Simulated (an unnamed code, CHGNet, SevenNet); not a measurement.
**How well does each level of theory give the cohesive energy of bcc Na?**

Reference value: 1.12 eV/atom (measured, static lattice: zero-point vibration energy added; as tabulated in Mejia-Rodriguez and Trickey (2018), arXiv:1807.09216).

**Question.** What do CHGNet 0.3.0, CHGNet-r²SCAN, SevenNet-0, LDA, PBE, PBEsol, RPBE, r²SCAN, HSE06, PBE0, Hartree–Fock give, and how far is each from the reference?

**Answer.** 
| level (code) | value (eV/atom) | cell (Å³/atom) | error (eV/atom) |
|---|---|---|---|
| CHGNet 0.3.0 | 0.93 | 37.31 | -0.19 |
| CHGNet-r²SCAN | 1.18 | 38.65 | +0.06 |
| SevenNet-0 | 1.09 | 37.18 | -0.03 |
| LDA (unnamed code) | 1.25 | 33.28 | +0.13 |
| PBE (unnamed code) | 1.08 | 36.96 | -0.04 |
| PBEsol (unnamed code) | 1.15 | 36.28 | +0.03 |
| RPBE (unnamed code) | 1.02 | 39.45 | -0.10 |
| r²SCAN (unnamed code) | 1.08 | 37.66 | -0.04 |
| HSE06 (unnamed code) | 1.04 | 37.72 | -0.08 |
| PBE0 (unnamed code) | 1.03 | 37.74 | -0.09 |
| Hartree–Fock (unnamed code) | 0.22 | 45.88 | -0.90 |

Leaving aside CHGNet 0.3.0 (doubt noted below), CHGNet-r²SCAN (doubt noted below), SevenNet-0 (doubt noted below): Once the reference is moved by up to 0.03 eV/atom (a margin picked here for doubts on the reference and the settings) and values within 0.03 eV/atom count as equal, the nearest can be PBEsol (+0.03 eV/atom), PBE (-0.04 eV/atom) or r²SCAN (-0.04 eV/atom). Farthest off among them: Hartree–Fock (-0.90 eV/atom). Within 0.3 eV/atom: LDA, PBE, PBEsol, RPBE, r²SCAN, HSE06, PBE0.

Free atoms are spin-polarised, in the lowest state found; at levels without +SOC their spin–orbit coupling is left out.  CHGNet 0.3.0, CHGNet-r²SCAN, SevenNet-0: free atoms can lie outside what these potentials were trained on. Hartree–Fock leaves out correlation, which gives much of this metal's binding, so its bcc cell comes out far larger than at the other levels. Each level is taken at its own relaxed cell, except CHGNet-r²SCAN, whose value is for a cell set at 38.65 Å³/atom, which is not a predicted volume. Cutoffs and k meshes differ between the levels. The unnamed code's density-functional and Hartree–Fock values are scalar-relativistic unless marked +SOC, with PAW data made under PBE.

Machine-learned potentials (CHGNet 0.3.0, CHGNet-r²SCAN, SevenNet-0) are trained on DFT data: a solid inside that data is no test of them.

Differences are worked out from the printed values.

The unnamed code is a quantum-chemistry and plane-wave program.
